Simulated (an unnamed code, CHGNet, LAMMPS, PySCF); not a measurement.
# Rock-salt LiF, cohesive energy

Reference value: 4.46 eV/atom (measured, static lattice: zero-point vibration energy added; as tabulated in Mejia-Rodriguez and Trickey (2018), arXiv:1807.09216).

| level (code) | value (eV/atom) | cell (Å³/atom) |
|---|---|---|
| EIM (LAMMPS) | 4.43 | 8.11 |
| CHGNet 0.3.0 (CHGNet) | 4.14 | 8.56 |
| LDA (unnamed code) | 4.93 | 7.47 |
| PBE (unnamed code) | … | 8.41 |
| PBE0 (unnamed code) | … | 8.05 |
| Hartree–Fock (PySCF) | 3.37 ± 0.05 | 7.96 |
| MP2 (PySCF) | 4.56 ± 0.1 | 8.19 |

Q: What belongs in the gaps?

A: 
- PBE (unnamed code), value (eV/atom): 4.33
- PBE0 (unnamed code), value (eV/atom): 4.23

Errors against the reference: EIM -0.03 eV/atom, CHGNet 0.3.0 -0.32 eV/atom, LDA +0.47 eV/atom, PBE -0.13 eV/atom, PBE0 -0.23 eV/atom, Hartree–Fock -1.09 eV/atom, MP2 +0.10 eV/atom.

Leaving aside EIM, CHGNet 0.3.0, which can be fitted to such values or carry a doubt: Nearest, and too close to rank with a margin of 0.04 eV/atom (twice that across the reference) picked here for doubts on the reference and the settings: MP2 (+0.10 eV/atom), PBE (-0.13 eV/atom). Hartree–Fock (-1.09 eV/atom) misses by most. Within 0.3 eV/atom: PBE, PBE0, MP2. Of the first-principles levels, DFT without exact exchange (PBE) would do here.

A ± on a computed value is a rough bar: the spread of its extrapolation, a floor set from checks against published values, or a statistical error. CHGNet 0.3.0: free atoms can lie outside what these potentials were trained on. CHGNet 0.3.0: the energies of CHGNet 0.3.0 hold corrections fitted to measured formation enthalpies. Each level is taken at its own relaxed cell. Cutoffs and k meshes differ between the levels. The unnamed code's density-functional and Hartree–Fock values are scalar-relativistic unless marked +SOC, with PAW data made under PBE.

Empirical potentials (EIM) are fitted to chosen data, which need not cover the solid at hand: agreement can be built in, and what lay outside the fit can be far off. Machine-learned potentials (CHGNet 0.3.0) are trained on DFT data, which may include these solids.

Differences are worked out from the printed values.
